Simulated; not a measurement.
## Zr: computed property card

Zr:
```yaml
crystal:
  lattice:
    - [3.14326, 0.00000, 0.00000]
    - [-1.57163, 2.72214, 0.00000]
    - [0.00000, 0.00000, 5.09230]
  atoms:
    - { symbol: Zr, position: [0.33333, 0.66667, 0.75000] }
    - { symbol: Zr, position: [0.66667, 0.33333, 0.25000] }
```

Space group P6_3/mmc (No. 194), hcp (Mg type); conventional cell a = b = 3.143 Å, c = 5.092 Å, α = β = 90.00°, γ = 120.00°.

Method: plane-wave PAW LDA. Structure relaxed to zero pressure with the same functional. Other levels are named where they apply.

**Cell and energy**

* **Volume per atom**: 21.79 Å³
* **Density**: 6.95 g/cm³

**Electronic structure**

- Electronic character: metallic (no gap)
- Density of states at the Fermi level: 0.95 states/eV per atom (mean over ±0.08 eV)

**Mechanics**

* **Bulk modulus (Birch–Murnaghan fit)**: 101 GPa
* **Pressure derivative B′**: 2.9
* **Elastic constants (relaxed ions, GPa)**: C11 = 128, C12 = 89.7, C13 = 81.0, C33 = 175, C44 = 18.0
* **Mechanical stability**: stable (all eigenvalues of C positive)
* **Hill bulk and shear moduli**: 103 and 21.9 GPa
* **Young's modulus**: 61.5 GPa
* **Poisson's ratio**: 0.40
* **Debye temperature from the elastic constants**: 214 K

Measured values beside these (the calculation is for a static lattice, so differences also hold thermal and zero-point effects unless the basis says static lattice):

| quantity | measured | LDA | basis and source |
|---|---|---|---|
| V (Å³/atom) | 23.18 | 21.79 | static lattice; 0 K; as given in K. Lejaeghere, V. Van Speybroeck, G. Van Oost et al., Critical reviews in solid state and materials sciences (2013), arXiv:1204.2733 |
| B₀ (GPa) | 95.9 | 101 | static lattice; 0 K; zero-point energy and finite temperature contributions removed; sources disagree; as given in Vázquez-Parga, Fernández-Martínez, Viñes, J. Chem. Theory Comput. (2023), doi:10.1021/acs.jctc.3c00612 |
| C11 (GPa) | 155 | 128 | 0 K or low temperature; 4 K; as given in Emmanuel Clouet, Physical Review B (2012), arXiv:1210.1082 |
| C12 (GPa) | 67.2 | 89.7 | 0 K or low temperature; 4 K; as given in Emmanuel Clouet, Physical Review B (2012), arXiv:1210.1082 |
| C13 (GPa) | 64.6 | 81.0 | 0 K or low temperature; 4 K; as given in Emmanuel Clouet, Physical Review B (2012), arXiv:1210.1082 |
| C33 (GPa) | 172 | 175 | 0 K or low temperature; 4 K; as given in Emmanuel Clouet, Physical Review B (2012), arXiv:1210.1082 |
| C44 (GPa) | 36.3 | 18.0 | 0 K or low temperature; 4 K; as given in Emmanuel Clouet, Physical Review B (2012), arXiv:1210.1082 |

The cell was relaxed with LDA under the symmetry of its start. The run is not spin-polarised. As this level gives no gap, shear constants depend on the k-mesh and smearing (Fermi–Dirac, 0.1 eV here). Axis ratios of metals converge slowly with the k-mesh, so a and c are less sure than the volume. Scalar-relativistic: spin–orbit coupling is off unless named, which matters more the heavier the elements.

Potentials: the earlier of the program's two PAW sets. The files were generated under PBE; for other functionals the program regenerates the frozen cores, and for LDA and PBEsol the local potential too.
